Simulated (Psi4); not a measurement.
**A workflow on CHFO (formyl fluoride)**

Aim: a geometry optimisation (BP86/cc-pVTZ), then vibrational wavenumbers, then a single-point energy (FNO-CCSD(T)/cc-pVTZ) of CHFO (formyl fluoride). 

The results are computed with Psi4 1.11.

**The experiment to reproduce.**

NIST CCCBDB quotes, for the gas: dipole moment 2.02 D.

The results are compared with them further down.

## (1) The molecule

The species is CHFO (4 atoms), meant as a singlet with charge 0. SMILES: `O=CF`. Geometry: relaxed at GFN2-xTB. The run starts from this shape.

Bond lengths: O1–C2 1.171 Å, C2–F3 1.341 Å, C2–H4 1.098 Å. Angles: O1–C2–F3 122.3°, O1–C2–H4 129.0°, F3–C2–H4 108.7°.

## (2) A geometry optimisation at BP86/cc-pVTZ (density fitting) (run 1)

The input, chfo.xyz:

```xyz
4
CHFO
O     -0.889680     0.196020     0.829980
C     -0.049740     0.073340     0.022930
F      0.584370    -1.090860    -0.181350
H      0.355050     0.821510    -0.671560
```

The input, chfo.py:

```python
import psi4

psi4.set_memory(1600000000)
psi4.set_num_threads(1)
psi4.set_output_file('chfo.out', False)

with open('chfo.xyz') as f:
    atoms = ''.join(f.readlines()[2:])
mol = psi4.geometry('0 1\n' + atoms + '')

psi4.set_options({
    'geom_maxiter': 60,
})

E = psi4.optimize('bp86/cc-pVTZ')
print('E =', round(E, 9))
mol.save_xyz_file('final.xyz', False)
```

Launch:

```console
python chfo.py
```

chfo.out:

```text
[...]
  Running in c1 symmetry.
[...]
  Nuclear repulsion =   67.642179664515808
[...]
  Multiplicity = 1
[...]
  Nalpha       = 12
  Nbeta        = 12
[...]
    Number of basis functions: 104
[...]
   @DF-RKS iter   1:  -213.70011822832689   -1.55379e-01   6.39755e-03 DIIS/ADIIS
[...]
   @DF-RKS iter   7:  -213.85654188525135   -1.25056e-12   3.21970e-09 DIIS
[...]
    Orbital Energies [Eh]
    ---------------------
    Doubly Occupied:
       1A    -24.320366     2A    -18.812635     3A    -10.072330
       4A     -1.155762     5A     -1.005829     6A     -0.605331
       7A     -0.512500     8A     -0.452650     9A     -0.448839
      10A     -0.365495    11A     -0.354640    12A     -0.289510
[...]
  @DF-RKS Final Energy:  -213.85654188525135
   => Energetics <=
    Nuclear Repulsion Energy =             66.6378558557749869
    One-Electron Energy =                -426.4485607907885196
    Two-Electron Energy =                 170.7408503570031542
    DFT Exchange-Correlation Energy =     -24.7866873072409781
    Empirical Dispersion Energy =           0.0000000000000000
    VV10 Nonlocal Energy =                  0.0000000000000000
    Total Energy =                       -213.8565418852513460
[...]
 Multipole Moments:
 ------------------------------------------------------------------------------------
     Multipole            Electronic (a.u.)      Nuclear  (a.u.)        Total (a.u.)
 ------------------------------------------------------------------------------------
 L = 1.  Multiply by 2.5417464519 to convert [e a0] to [Debye]
 Dipole X            :          0.6231461           -0.2354273            0.3877188
 Dipole Y            :         -1.4338281            1.8228037            0.3889756
 Dipole Z            :         -0.0913517           -0.4495744           -0.5409260
 Magnitude           :                                                    0.7708624
[...]
  -Total Gradient:
     Atom            X                  Y                   Z
    ------   -----------------  -----------------  -----------------
       1       -0.000187468672     0.000091703857     0.000156969790
       2        0.000256277668    -0.000076139305    -0.000234643986
       3       -0.000127381409     0.000130716754     0.000080843482
       4       -0.000036496565     0.000033998036     0.000025312360
[...]
    Final optimized geometry and variables:
    Molecular point group: c1
    Full point group: C1
    Geometry (in Angstrom), charge = 0, multiplicity = 1:
    O           -0.832846541525     0.540636956854     0.641921267466
    C            0.019440101747     0.407436975206    -0.173716512289
    F            0.666422749930    -0.774188772881    -0.384570974050
    H            0.423744209837     1.162567634504    -0.869836807386
[...]
```

The script printed:

```text
Optimizer: Optimization complete!
E = -213.856541885
```

Run time: 35 s. Hardware: 1 thread of AMD EPYC 7R43 (Zen 3), shared host; peak memory 0.5 GiB.

Steps, from the record of the run:

| step | energy from the first frame kept (eV) | largest force (eV/Å) |
| --- | --- | --- |
| 0 | 0.0000 | 1.7009 |
| 1 | -0.0242 | 0.2816 |
| 2 | -0.0143 | 0.5939 |
| 3 | -0.0203 | 0.6215 |
| 4 | -0.0251 | 0.0513 |
| 5 | -0.0251 | 0.0183 |

After the run. Bond lengths: O1–C2 1.187 Å, C2–F3 1.364 Å, C2–H4 1.104 Å. Angles: O1–C2–F3 123.0°, O1–C2–H4 128.3°, F3–C2–H4 108.8°.

## (3) Vibrational wavenumbers at BP86/cc-pVTZ (density fitting) (run 2)

The input, calc.dat:

```
memory 1600 mb

molecule mol {
  0 1
  O
  C 1 r2
  F 2 r3 1 a3
  H 2 r4 1 a4 3 d4

  r2 = 1.187181
  r3 = 1.363556
  a3 = 122.96343
  r4 = 1.103753
  a4 = 128.28065
  d4 = -179.99872
  symmetry c1
}

set basis cc-pVTZ
set reference rks
set t 600.0
set rotational_symmetry_number 1

e, wfn = frequencies("bp86", return_wfn=True)
```

Launch:

```console
psi4 -n 1 calc.dat calc.out
```

calc.out, shortened:

```text
[...]
  Running in c1 symmetry.
[...]
  Nuclear repulsion =   66.637863920503918
[...]
  Multiplicity = 1
[...]
  Nalpha       = 12
  Nbeta        = 12
[...]
    Number of basis functions: 104
[...]
   @DF-RKS iter   1:  -213.70699305917719   -2.09571e-01   6.26291e-03 DIIS/ADIIS
[...]
   @DF-RKS iter  11:  -213.85653984747699   -9.43601e-12   6.26118e-09 DIIS
[...]
    Orbital Energies [Eh]
    ---------------------
    Doubly Occupied:
       1A    -24.320375     2A    -18.812572     3A    -10.072189
       4A     -1.155731     5A     -1.005804     6A     -0.605483
       7A     -0.512687     8A     -0.452628     9A     -0.448796
      10A     -0.365560    11A     -0.354630    12A     -0.289452
[...]
  @DF-RKS Final Energy:  -213.85653984747699
   => Energetics <=
    Nuclear Repulsion Energy =             66.6422139743217485
    One-Electron Energy =                -426.4568636073247490
    Two-Electron Energy =                 170.7453305085202544
    DFT Exchange-Correlation Energy =     -24.7872207229942489
    Empirical Dispersion Energy =           0.0000000000000000
    VV10 Nonlocal Energy =                  0.0000000000000000
    Total Energy =                       -213.8565398474769950
[...]
 Multipole Moments:
[...]
  -Total Gradient:
     Atom            X                  Y                   Z
    ------   -----------------  -----------------  -----------------
       1       -0.000000819399     0.000196928248    -0.000127083359
       2        0.000002146263     0.000557506642     0.000985816206
       3       -0.000000579603    -0.000006413559    -0.000160768376
       4       -0.000000754944    -0.000572922533    -0.000806181297
[...]
  ==> Harmonic Vibrational Analysis <==
[...]
  Freq [cm^-1]                 636.8138            985.4751           1021.4081
[...]
  IR activ [km/mol]            17.2139              0.1487             235.8024
[...]
  Freq [cm^-1]                1311.4832           1828.3423           2992.1277
[...]
  IR activ [km/mol]             0.6025             243.2369            34.1532
[...]
  Total E_0, Enthalpy at 0 [K]                                                         -213.83654948 [Eh]
[...]
  Total H, Enthalpy at  600.00 [K]                                                     -213.82685315 [Eh]
[...]
  Total G, Gibbs energy at  600.00 [K]                                                 -213.89111512 [Eh]
[...]
```

It took 1.9 min on 1 thread of AMD EPYC 7R43 (Zen 3), shared host; peak memory 0.49 GiB.

## (4) The energy at FNO-CCSD(T)/cc-pVTZ (run 3)

The input, chfo.sdf:

```

     RDKit          3D

  4  3  0  0  0  0  0  0  0  0999 V2000
   -0.9030    0.2098    0.8383 O   0  0  0  0  0  0  0  0  0  0  0  0
   -0.0507    0.0766    0.0227 C   0  0  0  0  0  0  0  0  0  0  0  0
    0.5963   -1.1050   -0.1882 F   0  0  0  0  0  0  0  0  0  0  0  0
    0.3536    0.8317   -0.6734 H   0  0  0  0  0  0  0  0  0  0  0  0
  2  1  2  0
  3  2  1  0
  4  2  1  0
M  END
$$$$
```

The input, job.py:

```python
import psi4
from rdkit import Chem

psi4.set_memory('1600 MB')
psi4.set_num_threads(1)
psi4.set_output_file('run.log', False)

rd = Chem.SDMolSupplier('chfo.sdf', removeHs=False, sanitize=False)[0]
xyz = rd.GetConformer().GetPositions()
atoms = '\n'.join(f'{a.GetSymbol()} {x:.4f} {y:.4f} {z:.4f}' for a, (x, y, z) in zip(rd.GetAtoms(), xyz))
molecule = psi4.geometry('0 1\n' + atoms + '\nsymmetry c1')

psi4.set_options({
    'basis': 'cc-pVTZ',
    'reference': 'rhf',
    'scf_type': 'pk',
    'freeze_core': True,
})

energy_value, wavefunction = psi4.energy('fno-ccsd(t)', return_wfn=True)
print('E =', round(energy_value, 9))
```

Launch:

```console
python job.py
```

run.log:

```text
[...]
  Running in c1 symmetry.
[...]
  Nuclear repulsion =   66.638408353011414
[...]
  Multiplicity = 1
[...]
  Nalpha       = 12
  Nbeta        = 12
[...]
    Number of basis functions: 104
[...]
   @RHF iter   1:  -212.73991318243213   -7.21078e-01   4.68116e-03 DIIS/ADIIS
[...]
   @RHF iter  12:  -212.82914907300983   -2.50111e-12   3.67099e-09 DIIS
[...]
    Orbital Energies [Eh]
    ---------------------
    Doubly Occupied:
       1A    -26.339623     2A    -20.604050     3A    -11.440011
       4A     -1.657634     5A     -1.443891     6A     -0.908411
       7A     -0.784682     8A     -0.726580     9A     -0.721671
      10A     -0.638595    11A     -0.556692    12A     -0.513148
[...]
  @RHF Final Energy:  -212.82914907300983
   => Energetics <=
    Nuclear Repulsion Energy =             66.6384083530114140
    One-Electron Energy =                -426.2651354175557685
    Two-Electron Energy =                 146.7975779915345242
    Total Energy =                       -212.8291490730098303
[...]
 Multipole Moments:
 ------------------------------------------------------------------------------------
     Multipole            Electronic (a.u.)      Nuclear  (a.u.)        Total (a.u.)
 ------------------------------------------------------------------------------------
 L = 1.  Multiply by 2.5417464519 to convert [e a0] to [Debye]
 Dipole X            :          0.7067752           -0.2354476            0.4713276
 Dipole Y            :         -1.3028213            1.8227507            0.5199294
 Dipole Z            :         -0.2258033           -0.4495126           -0.6753159
 Magnitude           :                                                    0.9739239
[...]
      * MP2 total energy:                   -213.470032495635
[...]
      * MP2 total energy:                   -213.470032495635
[...]
      * MP3 total energy:                   -213.463893523494
[...]
      * CCSD total energy:                  -213.471518919455
[...]
      * CCSD(T) total energy                -213.496776392148
[...]
```

Standard output:

```text
E = -213.496776392
```

It took 73 s on 1 thread of AMD EPYC 7R43 (Zen 3), shared host; peak memory 1.1 GiB.

## (5) What came out

| quantity | value |
| --- | --- |
| run 1, BP86/cc-pVTZ: total energy at the end | -213.85654 Eh |
| run 1, BP86/cc-pVTZ: dipole moment | 1.96 D |
| run 1, BP86/cc-pVTZ: HOMO energy | -7.88 eV |
| run 1, BP86/cc-pVTZ: LUMO energy | -2.28 eV |
| run 1, BP86/cc-pVTZ: HOMO–LUMO gap | 5.60 eV |
| run 2, BP86/cc-pVTZ: lowest harmonic wavenumber | 637 cm⁻¹ |
| run 2, BP86/cc-pVTZ: highest harmonic wavenumber | 2992 cm⁻¹ |
| run 2, BP86/cc-pVTZ: zero-point energy | 52.5 kJ/mol |
| run 2, BP86/cc-pVTZ: ideal-gas entropy at 600 K (symmetry number 1 as used) | 67.2 cal/(mol K) |
| run 3, FNO-CCSD(T)/cc-pVTZ: total energy | -213.49678 Eh |
| run 3, FNO-CCSD(T)/cc-pVTZ: HOMO energy (Hartree–Fock orbitals) | -13.96 eV |
| run 3, FNO-CCSD(T)/cc-pVTZ: LUMO energy (Hartree–Fock orbitals) | 3.50 eV |
| run 3, FNO-CCSD(T)/cc-pVTZ: HOMO–LUMO gap (Hartree–Fock orbitals) | 17.47 eV |
| run 3, FNO-CCSD(T)/cc-pVTZ: correlation energy (3 core orbitals frozen) | -667.6 mEh |
| run 3, FNO-CCSD(T)/cc-pVTZ: (T) correction | -25.26 mEh |
| run 3, FNO-CCSD(T)/cc-pVTZ: T1 diagnostic | 0.016 |

What this shows: The optimisation (run 1, BP86/cc-pVTZ) took 6 steps and changed the energy by -0.025 eV. All 6 modes (run 2, BP86/cc-pVTZ) are real, so the shape is a minimum at this level. At BP86/cc-pVTZ: The measured dipole moment is 2.02 D (NIST CCCBDB); the computed value is 0.06 D (3 %) too low. The triples (run 3, FNO-CCSD(T)/cc-pVTZ) make up 3.8 % of the correlation energy.
